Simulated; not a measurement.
With the unnamed program at the r²SCAN level (PAW), Bi2Se3 in the trigonal phase (R-3m; Bi on 6c, Se on 3a, Se on 6c) relaxes to a = 4.165 Å, c = 30.184 Å. Bi has 6 nearest neighbours from 2.86 Å (octahedral); Se on 3a has 6 nearest neighbours from 3.09 Å (octahedral); Se on 6c has 3 nearest neighbours from 2.86 Å (trigonal pyramidal). Its formation energy from the elements is -0.43 eV/atom, with no fitted shifts.

It is gapped at this level: 0.82 eV (direct). The valence maximum lies at Γ and the conduction minimum at Γ.

Measured, for comparison: gap (eV) 0.30 [temperature not stated; as given in Sudong Park, Byungki Ryu, Journal of the Korean Physical Society (2016), arXiv:1610.06451] against 0.82 (no spin–orbit coupling); a (Å) 4.143 [temperature not stated; as given in Xin Luo, Michael B. Sullivan, Su Ying Quek, Physical Review B (2012), arXiv:1308.1523] against 4.165; c (Å) 28.636 [temperature not stated; as given in Xin Luo, Michael B. Sullivan, Su Ying Quek, Physical Review B (2012), arXiv:1308.1523] against 30.184. The calculation is for a static lattice.

The cell was relaxed with r²SCAN under the symmetry of its start. A crystal of weakly bound layers computed without a dispersion correction: the cell and the soft elastic constants depend strongly on that. The references are the lowest solids computed at this level, not always the standard phases. Scalar-relativistic: spin–orbit coupling is off unless named, which matters more the heavier the elements.

Potentials: the later of the program's two PAW sets.
